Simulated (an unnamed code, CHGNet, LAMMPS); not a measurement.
## Rock-salt NaBr, equilibrium lattice constant a

Reference value: 5.926 Å (measured, low temperature, no zero-point or thermal correction; as tabulated in Doll and Stoll (1998), arXiv:cond-mat/9801031).

```tsv
level (code)	value (Å)
EIM (LAMMPS)	5.954
CHGNet 0.3.0 (CHGNet)	6.055
LDA (unnamed code)	(withheld)
PBE (unnamed code)	(withheld)
PBE-D3(BJ) (unnamed code)	5.898
rVV10 (unnamed code)	5.946
r²SCAN-D4 (unnamed code)	5.924
r²SCAN+rVV10 (unnamed code)	5.898
PBE0 (unnamed code)	(withheld)
```

Q: What belongs in the gaps?

A: 
- LDA (unnamed code), value (Å): 5.785
- PBE (unnamed code), value (Å): 6.036
- PBE0 (unnamed code), value (Å): 5.987

Differences against the reference: EIM +0.47 %, CHGNet 0.3.0 +2.18 %, LDA -2.38 %, PBE +1.86 %, PBE-D3(BJ) -0.47 %, rVV10 +0.34 %, r²SCAN-D4 -0.03 %, r²SCAN+rVV10 -0.47 %, PBE0 +1.03 %.

Leaving aside EIM, which can be fitted to such values or carry a doubt: Nearest, and too close to rank with a margin of 0.33 % (twice that across the reference) picked here for doubts on the reference and the settings, and for temperature and zero-point motion: r²SCAN-D4 (-0.03 %), rVV10 (+0.34 %). Farthest off: LDA (-2.38 %). Within 2 %: PBE, PBE-D3(BJ), rVV10, r²SCAN-D4, r²SCAN+rVV10, PBE0. The lowest first-principles rung that does so: DFT without exact exchange (PBE, PBE-D3(BJ), rVV10, r²SCAN-D4, r²SCAN+rVV10).

The reference has no zero-point or thermal correction, while the calculations are for a static lattice, so the differences are not the levels' errors alone. A static lattice is as a rule a little smaller than the measured one.  Cutoffs and k meshes differ between the levels. The unnamed code's density-functional and Hartree–Fock values are scalar-relativistic unless marked +SOC, with PAW data made under PBE.

Empirical potentials (EIM) are fitted to chosen data, which need not cover the solid at hand: agreement can be built in, and what lay outside the fit can be far off. Machine-learned potentials (CHGNet 0.3.0) are trained on DFT data, which may include these solids.

Differences are worked out from the printed values.
